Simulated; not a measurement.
According to r²SCAN+D4 (plane waves, PAW), MoSe2 in the hexagonal phase (P6_3/mmc; Mo on 2c, Se on 4f) relaxes to a = 3.308 Å, c = 13.168 Å. Mo has 6 nearest neighbours from 2.53 Å (trigonal prismatic); Se has 3 nearest neighbours from 2.53 Å (trigonal pyramidal). Against the elements it lies at -0.76 eV/atom, with no fitted shifts.

The Kohn–Sham gap is 1.03 eV (indirect). The valence maximum lies at Γ and the conduction minimum on the K–Γ line, 45 % of the way from K (6 equivalent valleys). The screened hybrid HSE06 puts the gap at 1.42 eV. Gap from r²SCAN+D4 with spin–orbit coupling: 1.02 eV. The electron mass is 0.51, 0.55, 0.80 mₑ (principal values). The hole mass is 0.86, 0.86, 1.1 mₑ (principal values).

The bulk modulus is 325 kbar. The relaxed-ion elastic constants in GPa are C11 = 182, C12 = 45.1, C13 = 9.7, C33 = 42.3, C44 = 13.8. The elastic constants imply a Debye temperature near 264 K. Perturbation theory gives ε∞ = 15.9 (xx = yy), 6.55 (zz). Letting the ions move raises it to ε0 = 16.3 (xx = yy), 6.61 (zz). Born charges are Mo -1.33, Se +0.66 e. Without the LO–TO term the highest mode at Γ lies at 10.65 THz. Bader charges are Mo +1.06, Se -0.53 e.

Measured, for comparison: gap (eV) 1.09 [bulk 2H; room temperature; as given in Carlos M. O. Bastos, Rafael Besse, Juarez L. F. Da Silva et al., Physical Review Materials (2019), arXiv:1903.08112] against 1.03 (1.02 with spin–orbit coupling); HSE06 1.42; a (Å) 3.289 [room temperature; 300 K; as given in arXiv:1605.07067] against 3.308; c (Å) 12.927 [room temperature; 300 K; as given in arXiv:1605.07067] against 13.168. The calculation is for a static lattice.

The cell was relaxed with r²SCAN+D4 under the symmetry of its start; of distortions, only those at the zone centre were tested. No spin polarisation was allowed. The references are the lowest solids computed at this level, not always the standard phases. Scalar-relativistic: spin–orbit coupling is off unless named, which matters more the heavier the elements.

Potentials: the later of the program's two PAW sets.
